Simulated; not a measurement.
Computed properties of WC

WC:
```yaml
crystal:
  lattice:
    - [2.91207, 0.00000, 0.00000]
    - [-1.45604, 2.52193, 0.00000]
    - [0.00000, 0.00000, 2.83625]
  atoms:
    - { symbol: W, position: [0.00000, 0.00000, 0.00000] }
    - { symbol: C, position: [0.66667, 0.33333, 0.50000] }
```

Space group P-6m2 (No. 187); conventional cell a = 2.9121 Å, b = 2.9121 Å, c = 2.8363 Å, α = 90.00°, β = 90.00°, γ = 120.00°.

Method: r²SCAN in a plane-wave PAW code. Geometry: relaxed at this level of theory. Other levels are named where they apply.

Cell and energy:

Volume per atom: 10.41 Å³
Density: 15.61 g/cm³
Formation energy from the elements (no fitted shifts): -0.18 eV/atom

Electronic structure:

* **Electronic character**: metallic (no gap)
* **Density of states at the Fermi level**: 0.13 states/eV per atom (mean over ±0.08 eV)
* **Gap with spin–orbit coupling**: none (metallic)

Mechanics:

- Bulk modulus (Birch–Murnaghan fit) = 400 GPa
- Pressure derivative B′ = 4.2
- Elastic constants (relaxed ions, GPa) = C11 = 738, C12 = 239, C13 = 173, C33 = 996, C44 = 315
- Mechanical stability = stable (all eigenvalues of C positive)
- Hill bulk and shear moduli = 403 and 298 GPa
- Young's modulus = 717 GPa
- Poisson's ratio = 0.20
- Debye temperature from the elastic constants = 658 K

Phonons:

- Highest zone-centre frequency = 18.56 THz
- Zone-centre stability = no imaginary mode at Γ

Charges:

- Bader charges = W +1.48, C -1.48 e

Measured values beside these (the calculation is for a static lattice, so differences also hold thermal and zero-point effects unless the basis says static lattice):

| quantity | measured | r²SCAN | basis and source |
|---|---|---|---|
| ΔH_f (eV/atom) | -0.21 | -0.18 | room temperature; 298 K; as given in Amanda Wang, Ryan Kingsbury, Matthew McDermott et al., Scientific Reports (2021), doi:10.1038/s41598-021-94550-5 |

Symmetry was held in the r²SCAN relaxation. The run is not spin-polarised. As this level gives no gap, shear constants depend on the k-mesh and smearing (Fermi–Dirac, 0.1 eV here). As this level gives no gap, phonon frequencies hold no LO–TO term and depend on the k-mesh and smearing (Fermi–Dirac, 0.1 eV here). The references are the lowest solids computed at this level, not always the standard phases. Spin–orbit coupling is left out wherever it is not named.

Potentials: the later of the program's two PAW sets.
